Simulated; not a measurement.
**PH₂+ (triplet): one geometry, many settings at distance P1–H2 = 2.659 Å**

Aim: run PH₂+ (triplet) at one geometry under a spread of methods and options, and see what each costs and gives.

Method: the settings change from run to run; program: unnamed code, Gaussian basis.

20 further runs of the same task are left out: 16 that didn't finish, 4 set aside as unsound or not needed.

## (1) The system

The geometry derives from a PBE0/def2-TZVP stationary point (not a proven minimum). One bond is set to the value named and the two fragments are kept rigid.

3 atoms, charge 1, spin multiplicity 3.

Atoms are counted from 1 here; the program's logs count them from 0.

Bond lengths: P1–H3 1.416 Å.

Coordinates:

| atom | x (Å) | y (Å) | z (Å) |
| --- | --- | --- | --- |
| P1 | 0.0000 | -0.0602 | 0.0332 |
| H2 | 0.0000 | 1.2247 | -2.2947 |
| H3 | 0.0000 | 0.6241 | 1.2730 |

## (2) CCSDT(Q)/B on UHF/cc-pVDZ

Input file in.yaml:

```yaml
crystal:
  periodic: [false, false, false]
  atoms:
    - {symbol: P, position_ang: [0.000000, -0.060165, 0.033249]}
    - {symbol: H, position_ang: [0.000000, 1.224745, -2.294688]}
    - {symbol: H, position_ang: [0.000000, 0.624100, 1.272967]}
basis:
  gaussian: {orbitals: cc-pVDZ}
total_charge: 1
magnetization: {spin_polarized: true, initial_magnetization: 2}
correlation: {method: ccsdt_q_b, electrons: outside_noble_gas}
```

Run with:

```sh
dft run in.yaml --threads 1 --pin off --events-out ev --progress --plain --max-ram 2393MiB
```

What it wrote:

```text
Functional definition: HF
  name "HF"
  cite "Fock, Z. Phys. 61, 126 (1930) doi:10.1007/BF01340294"
  parent pbe
  exchange = exact_x
  correlation = 0
486 factors; integrals over basis functions are off by at most 1.4e-7 eV
mean field evaluation 1: about -9288.2986 eV, gradient 8.5e0 eV
mean field evaluation 2: about -9288.3000 eV, gradient 8.5e0 eV
mean field evaluation 4: about -9290.0862 eV, gradient 3.2e0 eV
mean field evaluation 8: about -9290.9494 eV, gradient 1.7e-1 eV
mean field evaluation 16: about -9290.0851 eV, gradient 3.2e0 eV
mean field evaluation 32: about -9290.7173 eV, gradient 1.4e0 eV
mean field evaluation 64: about -9290.6000 eV, gradient 2.6e0 eV
mean field evaluation 96: about -9288.5235 eV, gradient 7.7e-2 eV
mean field evaluation 128: about -9287.1956 eV, gradient 3.1e0 eV
mean field evaluation 160: about -9290.9496 eV, gradient 4.5e-3 eV
mean field evaluation 192: about -9290.0251 eV, gradient 1.0e0 eV
mean field evaluation 224: about -9286.6194 eV, gradient 8.2e-4 eV
mean field evaluation 256: about -9290.9496 eV, gradient 3.0e-4 eV
mean field evaluation 288: about -9289.1014 eV, gradient 2.4e0 eV
mean field -9290.94957460 eV, -341.4360992346 hartree, gradient 2.5e-6 eV, S^2 2.139904; 14 other end points of the search recorded, 0 dependent functions left out
determinant -9290.94957460 eV, -341.4360992346 hartree, with singles and doubles -9293.59361864 eV, -341.5332660611 hartree
determinant -9290.53351195 eV, -341.4208092143 hartree, with singles and doubles -9293.19184792 eV, -341.5185012595 hartree
determinant -9290.07080155 eV, -341.4038049208 hartree, with singles and doubles -9292.41848544 eV, -341.4900807125 hartree
determinant -9289.30665734 eV, -341.3757231390 hartree, with singles and doubles -9293.12163755 eV, -341.5159210757 hartree
determinant -9288.52508731 eV, -341.3470009704 hartree, with singles and doubles -9290.93247617 eV, -341.4354708788 hartree
determinant -9288.52267578 eV, -341.3469123482 hartree, with singles and doubles -9290.99314204 eV, -341.4377003086 hartree
determinant -9288.16794815 eV, -341.3338763482 hartree, with singles and doubles -9290.77662915 eV, -341.4297436067 hartree
determinant -9290.94957460 eV, -341.4360992346 hartree, with singles and doubles -9293.60214642 eV, -341.5335794513 hartree
determinant -9290.53351195 eV, -341.4208092143 hartree, with singles and doubles -9293.19190636 eV, -341.5185034070 hartree
determinant -9289.30665734 eV, -341.3757231390 hartree, with singles and doubles -9293.47901440 eV, -341.5290544327 hartree
5 core orbitals not correlated: weight in the atoms' cores, before any rotation towards them, 1.000 or more for the frozen orbitals, at most 0.000 for the correlated occupied ones
reference -9290.94957460 eV, -341.4360992346 hartree; 4, 2 occupied and 19, 21 virtual orbitals, 486 factors
second order -1.89631404 eV of doubles, -0.00000000 eV of singles
cycle   1  -2.34564338 eV  change   -4.5e-1 eV  update   6.3e-2
cycle   2  -2.63169040 eV  change   -2.9e-1 eV  update   3.5e-2
cycle   3  -2.68401199 eV  change   -5.2e-2 eV  update   1.9e-2
cycle   4  -2.70158768 eV  change   -1.8e-2 eV  update   1.2e-2
cycle   5  -2.71532638 eV  change   -1.4e-2 eV  update   8.0e-3
cycle   6  -2.72152964 eV  change   -6.2e-3 eV  update   4.9e-3
cycle   7  -2.72788744 eV  change   -6.4e-3 eV  update   3.9e-3
cycle   8  -2.73178229 eV  change   -3.9e-3 eV  update   3.1e-3
cycle   9  -2.73382888 eV  change   -2.0e-3 eV  update   1.9e-3
cycle  10  -2.73595654 eV  change   -2.1e-3 eV  update   9.8e-4
cycle  11  -2.73606970 eV  change   -1.1e-4 eV  update   6.6e-4
cycle  12  -2.73597814 eV  change    9.2e-5 eV  update   5.2e-4
cycle  13  -2.73568443 eV  change    2.9e-4 eV  update   3.7e-4
cycle  14  -2.73622175 eV  change   -5.4e-4 eV  update   2.2e-4
cycle  15  -2.73646911 eV  change   -2.5e-4 eV  update   1.0e-4
cycle  16  -2.73647735 eV  change   -8.2e-6 eV  update   6.0e-5
cycle  17  -2.73642687 eV  change    5.0e-5 eV  update   3.6e-5
cycle  18  -2.73641957 eV  change    7.3e-6 eV  update   1.6e-5
cycle  19  -2.73642433 eV  change   -4.8e-6 eV  update   8.8e-6
cycle  20  -2.73642785 eV  change   -3.5e-6 eV  update   5.4e-6
cycle  21  -2.73642196 eV  change    5.9e-6 eV  update   5.0e-6
cycle  22  -2.73641572 eV  change    6.2e-6 eV  update   3.0e-6
cycle  23  -2.73641233 eV  change    3.4e-6 eV  update   2.3e-6
cycle  24  -2.73641151 eV  change    8.2e-7 eV  update   1.5e-6
cycle  25  -2.73641106 eV  change    4.5e-7 eV  update   1.0e-6
cycle  26  -2.73641043 eV  change    6.3e-7 eV  update   4.9e-7
cycle  27  -2.73640996 eV  change    4.7e-7 eV  update   4.7e-7
cycle  28  -2.73640970 eV  change    2.6e-7 eV  update   2.5e-7
perturbative correction -0.00234016 eV, -0.0000859993 hartree
Total energy: -9293.68832446 eV, -341.5367464356 hartree
```

Wall time 3.5 s (1 thread of Arm Neoverse V2, shared host).

From the report: ⟨S²⟩ of the determinant 2.140 (pure triplet: 2.00); correlation -2.7387 eV; T1 0.046; largest double amplitude 0.13.

## (3) CCSDT(Q)/B/cc-pVDZ

in.yaml: that of step 2 with these lines changed.

```diff
@@ -7,5 +7,8 @@
 basis:
-  gaussian: {orbitals: cc-pVDZ}
+  gaussian: {orbitals: cc-pVDZ, point_charges: [{charge: 1.00, position_ang: [3.737, -0.547, -0.480]}]}
 total_charge: 1
 magnetization: {spin_polarized: true, initial_magnetization: 2}
+hamiltonian: {xc: {name: B3LYP}, pseudopotentials: {relativity: scalar}}
 correlation: {method: ccsdt_q_b, electrons: outside_noble_gas}
+accuracy: high
+scf: {lower_state_search: full}
```

Same command.

What it wrote:

```text
Functional definition: B3LYP
  name "B3LYP"
  cite "Stephens, Devlin, Chabalowski & Frisch, J. Phys. Chem. 98, 11623 (1994) doi:10.1021/j100096a001"
  cite "Becke, Phys. Rev. A 38, 3098 (1988) doi:10.1103/PhysRevA.38.3098"
  cite "Lee, Yang & Parr, Phys. Rev. B 37, 785 (1988) doi:10.1103/PhysRevB.37.785"
  cite "Vosko, Wilk & Nusair, Can. J. Phys. 58, 1200 (1980) doi:10.1139/p80-159"
  parameter a0 = 0.2
  parameter ax = 0.72
  parameter ac = 0.81
  exchange = (1 - a0 - ax)*slater_x + ax*b88_x + a0*exact_x
  correlation = (1 - ac)*vwn_rpa_c + ac*lyp_c
520 factors; integrals over basis functions are off by at most 4.0e-9 eV
mean field evaluation 1: about -9320.0361 eV, gradient 1.4e1 eV
mean field evaluation 2: about -9320.0412 eV, gradient 1.4e1 eV
mean field evaluation 4: about -9323.3152 eV, gradient 4.4e0 eV
mean field evaluation 8: about -9324.0088 eV, gradient 1.8e-1 eV
mean field evaluation 16: about -9324.0089 eV, gradient 7.6e-4 eV
mean field evaluation 32: about -9323.9152 eV, gradient 1.3e0 eV
mean field evaluation 64: about -9314.8442 eV, gradient 2.1e1 eV
mean field evaluation 96: about -9324.0089 eV, gradient 7.1e-3 eV
mean field evaluation 128: about -9324.0089 eV, gradient 3.0e-5 eV
mean field evaluation 160: about -9324.0089 eV, gradient 9.9e-6 eV
mean field evaluation 192: about -9324.0089 eV, gradient 1.6e-7 eV
mean field -9324.00892456 eV, -342.6510079374 hartree, gradient 9.8e-9 eV, S^2 2.030456; 9 other end points of the search recorded, 0 dependent functions left out
5 core orbitals not correlated: weight in the atoms' cores, before any rotation towards them, 1.000 or more for the frozen orbitals, at most 0.000 for the correlated occupied ones
reference -9306.83609803 eV, -342.0199182026 hartree; 4, 2 occupied and 19, 21 virtual orbitals, 520 factors
second order -2.20269158 eV of doubles, -0.20963520 eV of singles
cycle   1  -2.81265222 eV  change   -4.4e-1 eV  update   6.1e-2
cycle   2  -3.08714517 eV  change   -2.7e-1 eV  update   3.4e-2
cycle   3  -3.11594391 eV  change   -2.9e-2 eV  update   1.6e-2
cycle   4  -3.13230218 eV  change   -1.6e-2 eV  update   1.1e-2
cycle   5  -3.13754801 eV  change   -5.2e-3 eV  update   7.1e-3
cycle   6  -3.13827697 eV  change   -7.3e-4 eV  update   5.1e-3
cycle   7  -3.14754972 eV  change   -9.3e-3 eV  update   3.9e-3
cycle   8  -3.14864915 eV  change   -1.1e-3 eV  update   2.4e-3
cycle   9  -3.14886305 eV  change   -2.1e-4 eV  update   1.6e-3
cycle  10  -3.15038334 eV  change   -1.5e-3 eV  update   9.2e-4
cycle  11  -3.15098344 eV  change   -6.0e-4 eV  update   4.9e-4
cycle  12  -3.15080365 eV  change    1.8e-4 eV  update   2.3e-4
cycle  13  -3.15052988 eV  change    2.7e-4 eV  update   1.6e-4
cycle  14  -3.15051304 eV  change    1.7e-5 eV  update   1.1e-4
cycle  15  -3.15066587 eV  change   -1.5e-4 eV  update   7.9e-5
cycle  16  -3.15068018 eV  change   -1.4e-5 eV  update   4.3e-5
cycle  17  -3.15065062 eV  change    3.0e-5 eV  update   2.7e-5
cycle  18  -3.15062897 eV  change    2.2e-5 eV  update   1.5e-5
cycle  19  -3.15063179 eV  change   -2.8e-6 eV  update   8.8e-6
cycle  20  -3.15064220 eV  change   -1.0e-5 eV  update   5.4e-6
cycle  21  -3.15064369 eV  change   -1.5e-6 eV  update   3.4e-6
cycle  22  -3.15064156 eV  change    2.1e-6 eV  update   2.5e-6
cycle  23  -3.15063849 eV  change    3.1e-6 eV  update   2.0e-6
cycle  24  -3.15063825 eV  change    2.4e-7 eV  update   1.5e-6
cycle  25  -3.15063919 eV  change   -9.4e-7 eV  update   1.0e-6
cycle  26  -3.15063886 eV  change    3.3e-7 eV  update   7.1e-7
cycle  27  -3.15063841 eV  change    4.5e-7 eV  update   5.4e-7
cycle  28  -3.15063814 eV  change    2.7e-7 eV  update   4.2e-7
cycle  29  -3.15063836 eV  change   -2.2e-7 eV  update   3.0e-7
cycle  30  -3.15063887 eV  change   -5.1e-7 eV  update   1.8e-7
cycle  31  -3.15063899 eV  change   -1.2e-7 eV  update   1.1e-7
cycle  32  -3.15063904 eV  change   -5.2e-8 eV  update   5.9e-8
cycle  33  -3.15063901 eV  change    2.6e-8 eV  update   4.3e-8
cycle  34  -3.15063904 eV  change   -2.5e-8 eV  update   2.9e-8
cycle  35  -3.15063901 eV  change    2.8e-8 eV  update   2.7e-8
cycle  36  -3.15063900 eV  change    1.1e-8 eV  update   1.7e-8
cycle  37  -3.15063899 eV  change    7.1e-9 eV  update   1.1e-8
cycle  38  -3.15063899 eV  change    1.6e-9 eV  update   7.6e-9
cycle  39  -3.15063899 eV  change  -5.4e-10 eV  update   6.1e-9
cycle  40  -3.15063899 eV  change  -7.3e-10 eV  update   5.3e-9
cycle  41  -3.15063899 eV  change   5.1e-11 eV  update   3.6e-9
cycle  42  -3.15063899 eV  change   9.7e-10 eV  update   2.0e-9
cycle  43  -3.15063899 eV  change   8.6e-10 eV  update  9.5e-10
cycle  44  -3.15063899 eV  change   2.5e-10 eV  update  4.4e-10
perturbative correction -0.00303208 eV, -0.0001114269 hartree
WARN: these amplitudes may be one of several solutions (largest doubles amplitude 0.11, level shift 0.37 eV)
Total energy: -9309.98976911 eV, -342.1358134769 hartree
Relativity: scalar
```

It took 8 s on 1 thread of Arm Neoverse V2, shared host.

From the report: ⟨S²⟩ of the determinant 2.030 (pure triplet: 2.00); correlation -3.1537 eV; T1 0.048; largest double amplitude 0.11. The orbitals are Kohn-Sham ones, so correlation energy and T1 don't compare with those on Hartree-Fock orbitals. The report flags that the cluster equations may have other roots.

## (4) MRCISD+Q(2,8)/6-31++G**

Input file in.yaml:

```yaml
crystal:
  periodic: [false, false, false]
  atoms:
    - {symbol: P, position_ang: [0.000000, -0.060165, 0.033249]}
    - {symbol: H, position_ang: [0.000000, 1.224745, -2.294688]}
    - {symbol: H, position_ang: [0.000000, 0.624100, 1.272967]}
basis:
  gaussian: {orbitals: "6-31++G**"}
total_charge: 1
magnetization: {spin_polarized: false, initial_magnetization: 2}
correlation: {method: fic_mrcisd_q, electrons: valence, active_space: {window: {electrons: 2, orbitals: 8}}}
```

Same command.

What it wrote:

```text
Functional definition: HF
  name "HF"
  cite "Fock, Z. Phys. 61, 126 (1930) doi:10.1007/BF01340294"
  parent pbe
  exchange = exact_x
  correlation = 0
308 factors; integrals over basis functions are off by at most 7.8e-4 eV
mean field evaluation 1: about -9287.7715 eV, gradient 9.7e0 eV
mean field evaluation 2: about -9287.7741 eV, gradient 9.7e0 eV
mean field evaluation 4: about -9289.7802 eV, gradient 3.4e0 eV
mean field evaluation 8: about -9290.2200 eV, gradient 3.9e-1 eV
mean field evaluation 16: about -9289.8813 eV, gradient 2.3e-1 eV
mean field evaluation 32: about -9290.2259 eV, gradient 3.2e-2 eV
mean field -9290.22591373 eV, -341.4095051882 hartree, gradient 9.7e-7 eV, S^2 2.000000; 7 other end points of the search recorded, 0 dependent functions left out
reference -9290.22591373 eV, -341.4095051882 hartree; 9, 7 occupied and 26, 28 virtual orbitals, 308 factors
state -9290.24396328 eV, -341.4101684972 hartree
contracted CI cycle   1: correlation 0.00000000 eV, 0.0000000000 hartree, residual 1.18e1 eV
contracted CI cycle   2: correlation -2.40742338 eV, -0.0884711775 hartree, residual 2.71e0 eV
contracted CI cycle   3: correlation -2.57864533 eV, -0.0947634681 hartree, residual 9.95e-1 eV
contracted CI cycle   4: correlation -2.60301911 eV, -0.0956591879 hartree, residual 4.44e-1 eV
contracted CI cycle   5: correlation -2.60778759 eV, -0.0958344263 hartree, residual 2.08e-1 eV
contracted CI cycle   6: correlation -2.60904072 eV, -0.0958804779 hartree, residual 1.20e-1 eV
contracted CI cycle   7: correlation -2.60942978 eV, -0.0958947756 hartree, residual 6.07e-2 eV
contracted CI cycle   8: correlation -2.60951332 eV, -0.0958978456 hartree, residual 2.46e-2 eV
contracted CI cycle   9: correlation -2.60952496 eV, -0.0958982737 hartree, residual 9.77e-3 eV
contracted CI cycle  10: correlation -2.60952735 eV, -0.0958983614 hartree, residual 5.12e-3 eV
contracted CI cycle  11: correlation -2.60952805 eV, -0.0958983870 hartree, residual 2.63e-3 eV
contracted CI cycle  12: correlation -2.60952819 eV, -0.0958983920 hartree, residual 1.02e-3 eV
contracted CI cycle  13: correlation -2.60952820 eV, -0.0958983927 hartree, residual 3.89e-4 eV
state -9290.24396328 eV, -341.4101684972 hartree; corrected -9293.04209220 eV, -341.5129978383 hartree
WARN: 4 active orbitals are nearly empty or full. The corrections depend on them more than the energy does, and are more stable in an active space without them
Total energy: -9293.04209220 eV, -341.5129978383 hartree
```

Run time: 4.2 s. Hardware: 1 thread of Arm Neoverse V2, shared host.

From the report: 32 determinants; active occupations 1.00, 1.00, 0.00, 0.00, 0.00, 0.00, 0.00, 0.00. The report marks this result as in doubt.

## (5) BCCD on ROHF/def2-TZVP

Input file in.yaml:

```yaml
crystal:
  periodic: [false, false, false]
  atoms:
    - {symbol: P, position_ang: [0.000000, -0.060165, 0.033249]}
    - {symbol: H, position_ang: [0.000000, 1.224745, -2.294688]}
    - {symbol: H, position_ang: [0.000000, 0.624100, 1.272967]}
basis:
  gaussian: {orbitals: def2-TZVP}
total_charge: 1
magnetization: {spin_polarized: false, initial_magnetization: 2}
correlation: {method: bccd, electrons: outside_noble_gas}
accuracy: high
```

Same command.

What it wrote:

```text
Functional definition: HF
  name "HF"
  cite "Fock, Z. Phys. 61, 126 (1930) doi:10.1007/BF01340294"
  parent pbe
  exchange = exact_x
  correlation = 0
700 factors; integrals over basis functions are off by at most 3.5e-9 eV
mean field evaluation 1: about -9288.4067 eV, gradient 1.1e1 eV
mean field evaluation 2: about -9288.4173 eV, gradient 1.1e1 eV
mean field evaluation 4: about -9290.4732 eV, gradient 3.7e0 eV
mean field evaluation 8: about -9290.9318 eV, gradient 5.9e-1 eV
mean field evaluation 16: about -9290.9406 eV, gradient 3.7e-6 eV
mean field evaluation 32: about -9290.5805 eV, gradient 6.3e-1 eV
mean field evaluation 64: about -9290.5816 eV, gradient 5.3e-4 eV
mean field evaluation 96: about -9287.3511 eV, gradient 2.9e0 eV
mean field evaluation 128: about -9286.6547 eV, gradient 2.6e0 eV
mean field evaluation 160: about -9286.5144 eV, gradient 4.5e-2 eV
mean field evaluation 192: about -9287.3187 eV, gradient 1.3e1 eV
mean field -9290.94059527 eV, -341.4357692503 hartree, gradient 2.2e-8 eV, S^2 2.000000; 7 other end points of the search recorded, 0 dependent functions left out
mean field evaluation 224: about -9291.1630 eV, gradient 1.1e-2 eV
mean field evaluation 256: about -9290.7729 eV, gradient 6.3e-1 eV
determinant -9290.94059527 eV, -341.4357692503 hartree, with singles and doubles -9294.27338957 eV, -341.5582471819 hartree
determinant -9290.58160704 eV, -341.4225766763 hartree, with singles and doubles -9293.85548331 eV, -341.5428894100 hartree
determinant -9290.94059527 eV, -341.4357692503 hartree, with singles and doubles -9294.23978131 eV, -341.5570121010 hartree
determinant -9290.58160704 eV, -341.4225766763 hartree, with singles and doubles -9293.80842284 eV, -341.5411599697 hartree
5 core orbitals not correlated: weight in the atoms' cores, before any rotation towards them, 1.000 or more for the frozen orbitals, at most 0.000 for the correlated occupied ones
reference -9290.94059527 eV, -341.4357692503 hartree; 4, 2 occupied and 40, 42 virtual orbitals, 700 factors
second order -2.46513312 eV of doubles, -0.08668172 eV of singles
cycle   1  -3.30809346 eV  change   -8.9e-3 eV  update   1.1e-2
cycle   2  -3.30131625 eV  change    6.8e-3 eV  update   4.1e-3
cycle   3  -3.29711936 eV  change    4.2e-3 eV  update   2.6e-3
cycle   4  -3.29664938 eV  change    4.7e-4 eV  update   1.5e-3
cycle   5  -3.29673634 eV  change   -8.7e-5 eV  update   8.8e-4
cycle   6  -3.29652619 eV  change    2.1e-4 eV  update   5.1e-4
cycle   7  -3.29658108 eV  change   -5.5e-5 eV  update   2.7e-4
cycle   8  -3.29662879 eV  change   -4.8e-5 eV  update   1.5e-4
cycle   9  -3.29663203 eV  change   -3.2e-6 eV  update   8.7e-5
cycle  10  -3.29666633 eV  change   -3.4e-5 eV  update   5.8e-5
cycle  11  -3.29669364 eV  change   -2.7e-5 eV  update   3.7e-5
cycle  12  -3.29672439 eV  change   -3.1e-5 eV  update   2.3e-5
cycle  13  -3.29673401 eV  change   -9.6e-6 eV  update   1.4e-5
cycle  14  -3.29673912 eV  change   -5.1e-6 eV  update   7.9e-6
cycle  15  -3.29673970 eV  change   -5.8e-7 eV  update   3.4e-6
cycle  16  -3.29673988 eV  change   -1.8e-7 eV  update   1.3e-6
cycle  17  -3.29673977 eV  change    1.1e-7 eV  update   5.3e-7
cycle  18  -3.29673972 eV  change    4.6e-8 eV  update   2.6e-7
cycle  19  -3.29673978 eV  change   -5.2e-8 eV  update   1.4e-7
cycle  20  -3.29673973 eV  change    4.9e-8 eV  update   7.9e-8
cycle  21  -3.29673974 eV  change   -1.5e-8 eV  update   4.6e-8
cycle  22  -3.29673972 eV  change    2.7e-8 eV  update   3.1e-8
cycle  23  -3.29673950 eV  change    2.2e-7 eV  update   9.3e-8
cycle  24  -3.29673942 eV  change    7.5e-8 eV  update   4.4e-8
cycle  25  -3.29673940 eV  change    2.2e-8 eV  update   2.0e-8
cycle  26  -3.29673940 eV  change    4.5e-9 eV  update   1.1e-8
cycle  27  -3.29673939 eV  change    5.3e-9 eV  update   6.7e-9
cycle  28  -3.29673939 eV  change    2.3e-9 eV  update   4.6e-9
cycle  29  -3.29673939 eV  change   -2.5e-9 eV  update   3.1e-9
cycle  30  -3.29673940 eV  change   -3.0e-9 eV  update   2.0e-9
cycle  31  -3.29673940 eV  change  -8.5e-10 eV  update  8.6e-10
cycle  32  -3.29673940 eV  change  -2.6e-10 eV  update  3.4e-10
Total energy: -9294.23733466 eV, -341.5569221885 hartree
```

Wall time 3.4 s (1 thread of Arm Neoverse V2, shared host).

From the report: correlation -3.2967 eV; largest double amplitude 0.07.

## (6) The runs in one table

Where basis and cores are those of an earlier FCI/cc-pVDZ run (-9293.6888 eV), and the state is the same kind, the miss against it is given. † marks a result that the program doubts.

| level | correlated | functions | energy (eV) | from FCI (meV) | time |
| --- | --- | --- | --- | --- | --- |
| CCSDT(Q)/B on UHF/cc-pVDZ | outside noble gas | 28 | -9293.6883 | 0.4 | 3.5 s |
| CCSDT(Q)/B/cc-pVDZ (beside a point charge, on B3LYP orbitals, relativity set) † | outside noble gas | 28 | -9309.9898 |  | 8 s |
| MRCISD+Q(2,8)/6-31++G** † | valence | 35 | -9293.0421 |  | 4.2 s |
| BCCD on ROHF/def2-TZVP | outside noble gas | 49 | -9294.2373 |  | 3.4 s |

## (7) Summary of results

```
quantity                                                                                 value
    runs                                                                                     4
quickest                                                         BCCD on ROHF/def2-TZVP, 3.4 s
 slowest  CCSDT(Q)/B/cc-pVDZ (beside a point charge, on B3LYP orbitals, relativity set) †, 8 s
```

**Reading.** Total energies in different bases, with other cores or another treatment of relativity can't be set against each other. CCSDT(Q)/B/cc-pVDZ (beside a point charge, on B3LYP orbitals, relativity set) † took 2 times as long as BCCD on ROHF/def2-TZVP; the jobs differ in more than the method.
